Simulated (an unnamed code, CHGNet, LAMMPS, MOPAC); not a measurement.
# Zinc-blende GaAs, elastic constant C12

Reference value: 53 GPa (measured, temperature not stated, no zero-point or thermal correction; as tabulated in Råsander and Moram (2015), arXiv:1505.02379).

```tsv
level (code)	value (GPa)	cell (Å³/atom)
BOP GaAs.bop.table (LAMMPS)	53.5	22.71
PM7 semi-empirical Hartree-Fock (MOPAC)	93.5	22.42
CHGNet 0.3.0	11.3	23.67
LDA (unnamed code)	53.0	21.99
PBE (unnamed code)	…	23.70
PBEsol (unnamed code)	49.2	22.65
revPBE (unnamed code)	37.9	24.23
PBE-D3(BJ) (unnamed code)	48.2	22.85
r²SCAN (unnamed code)	…	22.75
LC-ωPBE (unnamed code)	66.2	21.64
r²SCAN0 (unnamed code)	…	22.41
Hartree–Fock (unnamed code)	…	23.83
```

### Question
Some entries are withheld; supply them.

### Answer

- PBE (unnamed code), value (GPa): 41.6
- r²SCAN (unnamed code), value (GPa): 49.9
- r²SCAN0 (unnamed code), value (GPa): 55.2
- Hartree–Fock (unnamed code), value (GPa): 51.1

Differences against the reference: BOP GaAs.bop.table +0.9 %, PM7 semi-empirical Hartree-Fock (MOPAC) +76 %, CHGNet 0.3.0 -79 %, LDA 0.0 %, PBE -22 %, PBEsol -7.2 %, revPBE -28 %, PBE-D3(BJ) -9.1 %, r²SCAN -5.8 %, LC-ωPBE +25 %, r²SCAN0 +4.2 %, Hartree–Fock -3.6 %.

The reference's temperature isn't stated, so close values are not ranked against it. Off by more than 25 %, or 35 % on the side where a correction would as a rule narrow the miss (bounds picked here): CHGNet 0.3.0 (-79 %), PM7 semi-empirical Hartree-Fock (MOPAC) (+76 %), revPBE (-28 %).

The measured value isn't corrected to a static lattice, so vibrations enter the comparison.  PM7 semi-empirical Hartree-Fock (MOPAC): the method was fitted mainly to molecules. PM7 semi-empirical Hartree-Fock (MOPAC): the run uses a supercell at the zone centre in place of a k mesh. PBE-D3(BJ): the dispersion coefficients are held fixed in the derivatives. Each level is taken at its own relaxed cell. Cutoffs and k meshes differ between the levels. The unnamed code's density-functional and Hartree–Fock values are scalar-relativistic unless marked +SOC, with PAW data made under PBE.

Empirical potentials (BOP GaAs.bop.table) are fitted to chosen data: where that held the value shown, agreement is built in, and what lay outside the fit can be far off. Machine-learned potentials (CHGNet 0.3.0) are trained on DFT data: a solid inside that data is no test of them.

Differences are worked out from the printed values.
